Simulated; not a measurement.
System: rock-salt SrS. Method: RPBE (PAW).

Numerical settings: plane-wave cutoff 520 eV, 10×10×10 k mesh, Fermi–Dirac smearing 0.01 eV, scalar-relativistic PAW data made under PBE.

Computed points:

```json
[
 {"V (Å³/atom)": "27.150", "E − E_lowest (meV/atom)": "15.66"},
 {"V (Å³/atom)": "27.728", "E − E_lowest (meV/atom)": "6.69"},
 {"V (Å³/atom)": "28.306", "E − E_lowest (meV/atom)": "1.60"},
 {"V (Å³/atom)": "28.883", "E − E_lowest (meV/atom)": "0.00"},
 {"V (Å³/atom)": "29.461", "E − E_lowest (meV/atom)": "1.55"},
 {"V (Å³/atom)": "30.039", "E − E_lowest (meV/atom)": "5.92"},
 {"V (Å³/atom)": "30.616", "E − E_lowest (meV/atom)": "12.85"}
]
```

**Question.** Fit the third-order Birch–Murnaghan equation and give B0 and B′.

**Answer.** V0 = 28.878 Å³/atom, B0 = 43.6 GPa, B′ = 4.3 (fit to the energies at full precision).

Measured, for comparison: equilibrium volume per atom 27.32 Å³/atom (temperature not stated, not corrected to a static lattice; as tabulated in Roshan et al. (2021), arXiv:2110.13857). Computed (rounded) less measured: equilibrium volume per atom +5.7 %.

Computed values are for the static lattice.
